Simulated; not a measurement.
In LDA in a plane-wave PAW code, CuCl in the zinc blende structure (F-43m) relaxes to a = 5.208 Å. Cu has 4 nearest neighbours from 2.25 Å (tetrahedral); Cl has 4 nearest neighbours from 2.25 Å (tetrahedral). Against the elements it lies at -0.39 eV/atom, with no fitted shifts.

The Kohn–Sham gap is 0.63 eV (direct). The valence maximum lies at Γ and the conduction minimum at Γ. The electron mass is 0.20 mₑ (isotropic).

The bulk modulus is 74.3 GPa. The elastic constants imply a Debye temperature near 212 K. The phonon dispersion is stable (no imaginary branch). Without the LO–TO term the highest mode at Γ lies at 190 cm^-1.

Measured, for comparison: gap (eV) 3.39 [0 K or low temperature; 2 K; as given in arXiv:1206.3780] against 0.63; a (Å) 5.409 [0 K or low temperature; extrapolated to low temperature; as given in arXiv:1206.3780] against 5.208; B₀ (GPa) 38.1 [temperature not stated; as given in Abhijith M. Gopakumar, M. K. Gupta, R. Mittal et al., Physical Chemistry Chemical Physics (2017), arXiv:1612.07068] against 74.3. The calculation is for a static lattice.

The cell was relaxed with LDA under the symmetry of its start. No spin polarisation was allowed. Point labels and valley counts follow the cell and symmetry of the run, lower than the named group. The references are the lowest solids computed at this level, not always the standard phases (solids in place of the gases).

Potentials: the later of the program's two PAW sets.
